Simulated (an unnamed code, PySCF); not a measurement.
Reaction: C3H8O (methoxyethane, SMILES CCOC) → CH3O (SMILES C[O], doublet) + C2H5 (SMILES [CH2]C, doublet) (the C-O bond breaks)
Each species at its own B3LYP-D3(BJ)/def2-TZVP minimum (unnamed code), one conformer.

Property: bond dissociation energy (enthalpy at 298 K, rigid-rotor harmonic-oscillator terms from PySCF's Hessians at B3LYP-D3(BJ)/def2-TZVP), in kJ/mol. UHF or UKS for unpaired electrons; spin-orbit terms are left out. CBS(X,Y): correlation extrapolated as X^-3, Hartree-Fock from the larger set. A bracket is a step between two methods taken in the basis named. The functionals are non-relativistic, so their misses hold any scalar relativity. Double hybrids freeze cores in their MP2 part. 'core' is core correlation in cc-pwCVTZ, 'X2C' scalar relativity in cc-pVTZ-DK, both at CCSD(T).

From measured enthalpies of formation at 298 K: 84.7 kcal/mol (G2/97 table in ASE (Curtiss et al.)). The calculations leave out spin-orbit terms and other conformers.

**Question.** What does PBE/def2-TZVPD (unnamed code) give here, and how do the other levels compare?

**Answer.** PBE gives 333.7 kJ/mol, 20.7 kJ/mol below it. Errors of the others: r2SCAN/def2-TZVPD (unnamed code) -39.8; B3LYP/def2-TZVPD (unnamed code) -38.2; PBE0/def2-TZVPD (unnamed code) -25.1; wB97M-V/def2-TZVPD (unnamed code) -3.8; B2PLYP/def2-TZVPD (unnamed code) -16.3; CCSD(T)/CBS(cc-pVTZ,cc-pVQZ) + core + X2C (unnamed code) 6.0; CCSD(T)/CBS(cc-pVTZ,cc-pVQZ) + [CCSDT(Q) - CCSD(T)]/cc-pVDZ + core + X2C (unnamed code) 5.8 kJ/mol. Nearer than PBE: wB97M-V/def2-TZVPD, B2PLYP/def2-TZVPD, CCSD(T)/CBS(cc-pVTZ,cc-pVQZ) + core + X2C, CCSD(T)/CBS(cc-pVTZ,cc-pVQZ) + [CCSDT(Q) - CCSD(T)]/cc-pVDZ + core + X2C.
